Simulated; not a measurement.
Ni3S4 in space group Fd-3m (No. 227; Ni on 16c, Ni on 8b, S on 32e), DFT-PBE with PAW potentials, all energies at zero smearing, with the estimated change up to a 700 eV cutoff added, with one set of potentials and settings (totals compare only within such a set). Cell of 14 atoms (6 Ni, 8 S): -42260.223 eV.

| element | reference phase | E (eV/atom) |
|---|---|---|
| Ni | Fm-3m, 1 atoms in the cell, spin-polarised | -5839.7239 |
| S | Fddd, 32 atoms in the cell | -902.0599 |

Formation energy per atom, worked out: (-42260.223 − 6×(-5839.7239) − 8×(-902.0599))/14 = -0.386 eV/atom (-37 kJ per mol of atoms), at 0 K, without zero-point energy or fitted corrections.

Measured, for comparison: ΔH_f (eV/atom) -0.45 [room temperature; 298 K; as given in Amanda Wang, Ryan Kingsbury, Matthew McDermott et al., Scientific Reports (2021), doi:10.1038/s41598-021-94550-5] against -0.39. The calculation is for a static lattice.

The workflow started from a Materials Project entry (that database holds measured and hypothetical structures alike); the Crystallography Open Database files this formula in space group No. 227, but the cells were not matched. Its standing as an ambient phase is unchecked. The cell was relaxed with PBE under the symmetry of its start; whether a distortion lowers the energy is not shown. The run is not spin-polarised. The references are the lowest solids computed at this level, not always the standard phases.

Potentials: the later of the program's two PAW sets.
